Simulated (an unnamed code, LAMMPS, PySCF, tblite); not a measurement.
**Ladder of methods for the bulk modulus of rock-salt LiF**

Reference value: 76.3 GPa (measured, 0 K value with the zero-point phonon effect removed; as tabulated in Mejia-Rodriguez and Trickey (2018), arXiv:1807.09216).

```csv
level (code),value (GPa),cell (Å³/atom)
"ionic model joung2008 (rigid ions, set for SPC/E water, LAMMPS)",126,9.84
GFN1-xTB (tblite),43.9,8.91
LDA (unnamed code),?,7.47
PBE (unnamed code),67.1,8.41
r²SCAN+rVV10 (unnamed code),80.0,7.84
MP2 (PySCF),67.7 ± 3,8.20
CCSD(T) (PySCF),?,8.09
```

Problem. Fill in the missing entries.

Solution. 
- LDA (unnamed code), value (GPa): 86.8
- CCSD(T) (PySCF), value (GPa): 71.3 ± 3

Errors against the reference: ionic model joung2008 +65 %, GFN1-xTB -42 %, LDA +13.8 %, PBE -12.1 %, r²SCAN+rVV10 +4.8 %, MP2 -11.3 %, CCSD(T) -6.6 %.

Once the reference is moved by up to 1.7 % (a margin picked here for doubts on the reference and the settings) and values within 1.7 % count as equal, the nearest can be r²SCAN+rVV10 (+4.8 %) or CCSD(T) (-6.6 %). Of all the levels, ionic model joung2008 (+65 %) misses by most.

A ± on a computed value is a rough bar: the spread of its extrapolation, a floor set from checks against published values, or a statistical error. MP2 and CCSD(T) leave the Li 1s shell uncorrelated here, and their bars don't cover what that changes, so their misses aren't purely those of the methods. GFN1-xTB: the method was fitted mainly to molecules. GFN1-xTB: the run uses a supercell at the zone centre in place of a k mesh. Each level is taken at its own relaxed cell. Cutoffs differ between the levels. The unnamed code's density-functional and Hartree–Fock values are scalar-relativistic unless marked +SOC, with PAW data made under PBE.

Empirical potentials (ionic model joung2008) are fitted to chosen data: where that held the value shown, agreement is built in, and what lay outside the fit can be far off.

Differences are worked out from the printed values.
